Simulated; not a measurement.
Reaction: C2H7N (ethanamine, SMILES CCN) → C2H5 (SMILES [CH2]C, doublet) + NH2 (SMILES [NH2], doublet) (the C-N bond breaks)
Each species at its own B3LYP-D3(BJ)/def2-TZVP minimum, one conformer.

Total energies in hartree. Radicals and triplets start from unrestricted determinants; spin-orbit coupling is neglected. Correlated methods leave the cores frozen. No relativity.

```tsv
species	HF/cc-pVTZ	CCSD(T)/cc-pVTZ	HF/cc-pVQZ	CCSD(T)/cc-pVQZ	CCSD(T)/cc-pVDZ	CCSDT(Q)/cc-pVDZ
1: C2H7N (ethanamine, SMILES CCN)	-134.30393	-134.93930	-134.31373	-134.98187	-134.78754	-134.78911
2: C2H5 (SMILES [CH2]C, doublet)	-78.62785	-79.00245	-78.63306	-79.02569	-78.91562	-78.91668
3: NH2 (SMILES [NH2], doublet)	-55.58579	-55.79359	-55.59045	-55.81078	-55.73272	-55.73328
```

Problem. Work out the bond dissociation energy (enthalpy at 298 K, B3LYP-D3(BJ) rigid-rotor harmonic-oscillator terms) in kJ/mol: take Hartree-Fock from cc-pVQZ, extrapolate the CCSD(T) correlation energy as X^-3 (X = 3, 4), and add CCSDT(Q) - CCSD(T) in cc-pVDZ. The further terms named in the bracket sum to -0.01103 hartree. 1 hartree = 2625.5 kJ/mol.

Solution. 
Species 1: correlation (64·(-0.66814) - 27·(-0.63537))/37 = -0.69205; step -0.00157; E1 = -134.31373 + (-0.69205) + (-0.00157) = -135.00735
Species 2: correlation (64·(-0.39263) - 27·(-0.37460))/37 = -0.40579; step -0.00106; E2 = -78.63306 + (-0.40579) + (-0.00106) = -79.03991
Species 3: correlation (64·(-0.22033) - 27·(-0.20780))/37 = -0.22947; step -0.00056; E3 = -55.59045 + (-0.22947) + (-0.00056) = -55.82048
-1·E1 +1·E2 +1·E3 -0.01103 = 0.13593 hartree = 356.9 kJ/mol. From measured enthalpies of formation at 298 K: 85.3 kcal/mol (G2/97 table in ASE (Curtiss et al.)). The calculations leave out spin-orbit terms. The composite differs from it by -0.0 kJ/mol; core, relativistic and spin-orbit terms are not in it.
